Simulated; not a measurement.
In PBE+D3(BJ) in a plane-wave PAW code, Rb in the bcc (W type) structure (Im-3m) relaxes to a = 5.549 Å.

Electronic character: metallic (no gap).

Measured, for comparison: a (Å) 5.576 [static lattice; 0 K; as given in Gábor I. Csonka, John P. Perdew, Adrienn Ruzsinszky et al., Physical Review B (2009), arXiv:0903.4037] against 5.549. The calculation is for a static lattice.

The PBE+D3(BJ) relaxation kept the symmetry of its start. The pairwise dispersion correction was not fitted to metals. Spin–orbit coupling is left out wherever it is not named.

Potentials: the earlier of the program's two PAW sets.
